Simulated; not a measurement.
# SiH+ (triplet): one geometry, many settings at distance Si1–H2 = 1.696 Å, part 2 of 2

Gaussian basis; the settings change from run to run. Earlier steps stand in the parts before.

**9. NEVPT2(6,5)/6-31G***

in.yaml

```yaml
crystal:
  periodic: [false, false, false]
  atoms:
    - {symbol: Si, position_ang: [0.000000, 0.000000, 0.000000]}
    - {symbol: H, position_ang: [0.000000, 0.000000, 1.696000]}
basis:
  gaussian: {orbitals: "6-31G*"}
total_charge: 1
magnetization: {spin_polarized: false, initial_magnetization: 2}
correlation: {method: sc_nevpt2, electrons: all, active_space: {window: {electrons: 6, orbitals: 5}}}
output: {forces: true}
```

The run is started by

```console
$ dft run in.yaml --threads 1 --pin off --events-out ev --progress --plain --max-ram 2393MiB
```

Output:

```text
Functional definition: HF
  name "HF"
  cite "Fock, Z. Phys. 61, 126 (1930) doi:10.1007/BF01340294"
  parent pbe
  exchange = exact_x
  correlation = 0
197 factors; integrals over basis functions are off by at most 1.0e-3 eV
mean field evaluation 1: about -7865.5862 eV, gradient 4.5e0 eV
mean field evaluation 2: about -7865.5882 eV, gradient 4.5e0 eV
mean field evaluation 4: about -7865.8328 eV, gradient 5.3e-1 eV
mean field evaluation 8: about -7865.8579 eV, gradient 4.6e-2 eV
mean field evaluation 16: about -7865.8579 eV, gradient 8.6e-3 eV
mean field -7865.85794471 eV, -289.0649477980 hartree, gradient 3.4e-6 eV, S^2 2.000000; 2 other end points of the search recorded, 0 dependent functions left out
reference -7865.85794471 eV, -289.0649477980 hartree; 8, 6 occupied and 13, 15 virtual orbitals, 197 factors
state -7866.52850236 eV, -289.0895903373 hartree
state -7866.52850236 eV, -289.0895903373 hartree; corrected -7867.35523813 eV, -289.1199723165 hartree
WARN: 1 active orbitals are nearly empty or full. The corrections depend on them more than the energy does, and are more stable in an active space without them
the calculation of the forces begins
Total energy: -7867.35523813 eV, -289.1199723165 hartree
Atom 0 at     0.000000     0.000000     0.000000 Å, force    -0.000000     0.000000     1.146099 eV/Å
Atom 1 at     0.000000     0.000000     1.696000 Å, force     0.000000     0.000000    -1.146099 eV/Å
Dipole moment:     0.000000    -0.000000     0.069532 e Å
```

It took 0.54 s on 1 thread of Intel Xeon Platinum 8259CL at 2.50GHz, shared host.

From the report: 48 determinants; active occupations 2.00, 1.96, 1.00, 1.00, 0.04. The report marks this result as in doubt.

**10. BCCD(T) on ROHF/def2-SVPD**

in.yaml

```yaml
crystal:
  periodic: [false, false, false]
  atoms:
    - {symbol: Si, position_ang: [0.000000, 0.000000, 0.000000]}
    - {symbol: H, position_ang: [0.000000, 0.000000, 1.696000]}
basis:
  gaussian: {orbitals: def2-SVPD}
total_charge: 1
magnetization: {spin_polarized: false, initial_magnetization: 2}
correlation: {method: bccd_t, electrons: outside_noble_gas, diis_vectors: 4}
accuracy: high
scf: {omitted_lower_state_checks: [cluster_reference]}
output: {forces: true}
```

The command is unchanged.

Output:

```text
Functional definition: HF
  name "HF"
  cite "Fock, Z. Phys. 61, 126 (1930) doi:10.1007/BF01340294"
  parent pbe
  exchange = exact_x
  correlation = 0
these checks for a lower state are left out or cut short: cluster_reference
495 factors; integrals over basis functions are off by at most 3.7e-9 eV
mean field evaluation 1: about -7863.5338 eV, gradient 4.6e0 eV
mean field evaluation 2: about -7863.5370 eV, gradient 4.6e0 eV
mean field evaluation 4: about -7863.8072 eV, gradient 6.6e-1 eV
mean field evaluation 8: about -7863.8358 eV, gradient 1.1e-1 eV
mean field evaluation 16: about -7863.8365 eV, gradient 2.6e-8 eV
mean field evaluation 32: about -7863.8365 eV, gradient 2.6e-8 eV
mean field -7863.83648531 eV, -288.9906605355 hartree, gradient 2.6e-8 eV, S^2 2.000000; 2 other end points of the search recorded, 0 dependent functions left out
5 core orbitals not correlated: weight in the atoms' cores, before any rotation towards them, 1.000 or more for the frozen orbitals, at most 0.000 for the correlated occupied ones
reference -7863.83648531 eV, -288.9906605355 hartree; 3, 1 occupied and 24, 26 virtual orbitals, 495 factors
second order -1.24386831 eV of doubles, -0.08973260 eV of singles
cycle   1  -1.68396889 eV  change   -3.5e-1 eV  update   5.9e-2
cycle   2  -1.85728744 eV  change   -1.7e-1 eV  update   3.2e-2
cycle   3  -1.88001653 eV  change   -2.3e-2 eV  update   1.6e-2
cycle   4  -1.88647911 eV  change   -6.5e-3 eV  update   6.2e-3
cycle   5  -1.87998318 eV  change    6.5e-3 eV  update   2.0e-3
cycle   6  -1.88151794 eV  change   -1.5e-3 eV  update   7.7e-4
cycle   7  -1.88087088 eV  change    6.5e-4 eV  update   2.7e-4
cycle   8  -1.88070419 eV  change    1.7e-4 eV  update   7.6e-5
cycle   9  -1.88065409 eV  change    5.0e-5 eV  update   2.3e-5
cycle  10  -1.88065593 eV  change   -1.8e-6 eV  update   7.2e-6
cycle  11  -1.88066052 eV  change   -4.6e-6 eV  update   2.7e-6
cycle  12  -1.88066265 eV  change   -2.1e-6 eV  update   1.2e-6
cycle  13  -1.88066233 eV  change    3.2e-7 eV  update   6.4e-7
cycle  14  -1.88066216 eV  change    1.7e-7 eV  update   3.2e-7
cycle  15  -1.88066199 eV  change    1.7e-7 eV  update   1.4e-7
cycle  16  -1.88066205 eV  change   -5.2e-8 eV  update   4.0e-8
cycle  17  -1.88066205 eV  change   -3.4e-9 eV  update   1.9e-8
cycle  18  -1.88066212 eV  change   -7.3e-8 eV  update   8.7e-8
cycle  19  -1.88066215 eV  change   -2.2e-8 eV  update   3.4e-8
cycle  20  -1.88066216 eV  change   -1.9e-8 eV  update   1.1e-8
cycle  21  -1.88066217 eV  change   -9.4e-9 eV  update   5.1e-9
cycle  22  -1.88066217 eV  change  -1.6e-10 eV  update   2.1e-9
cycle  23  -1.88066217 eV  change    1.4e-9 eV  update  6.4e-10
cycle  24  -1.88066217 eV  change   2.9e-10 eV  update  1.4e-10
perturbative correction -0.04010471 eV, -0.0014738210 hartree
the calculation of the forces begins
Total energy: -7865.75725220 eV, -289.0612474165 hartree
Atom 0 at     0.000000     0.000000     0.000000 Å, force     0.000000    -0.000000     0.996583 eV/Å
Atom 1 at     0.000000     0.000000     1.696000 Å, force    -0.000000     0.000000    -0.996583 eV/Å
Dipole moment:    -0.000000     0.000000     0.090449 e Å
Checks for a lower state left out: cluster_reference
```

Run time: 1.8 s. Hardware: 1 thread of Intel Xeon Platinum 8259CL at 2.50GHz, shared host.

From the report: correlation -1.9208 eV; largest double amplitude 0.10.

**11. All runs side by side**

 † marks a result that the program doubts.

```tsv
level	correlated	functions	energy (eV)	time
BCCD on UHF/cc-pVTZ-DK	all	48	-7886.5833	1.7 s
CCSDTQ on UHF/STO-3G	valence	10	-7778.5887	2.2 s
MRCISD+Q(2,9)/def2-mTZVP †	outside noble gas	25	-7868.0596	3.9 s
CCSD on ROHF/aug-cc-pVDZ	outside noble gas	36	-7868.3062	0.63 s
BCCD(T) on ROHF/6-31G	all	15	-7866.7875	0.72 s
HF/6-31G*		21	-7865.8579	0.15 s
MRCISD+Q(2,7)/6-31++G** (mean of several states)	outside noble gas	29	-7866.5801	3.2 s
NEVPT2(6,5)/6-31G* †	all	21	-7867.3552	0.54 s
BCCD(T) on ROHF/def2-SVPD	outside noble gas	32	-7865.7573	1.8 s
```

**12. Results**

The summary covers parts 1 to 2.

```
quantity                              value
    runs                                  9
quickest                  HF/6-31G*, 0.15 s
 slowest  MRCISD+Q(2,9)/def2-mTZVP †, 3.9 s
```

**Reading.** Total energies in different bases, with other cores or another treatment of relativity can't be set against each other. MRCISD+Q(2,9)/def2-mTZVP † took 26 times as long as HF/6-31G*; the jobs differ in more than the method.
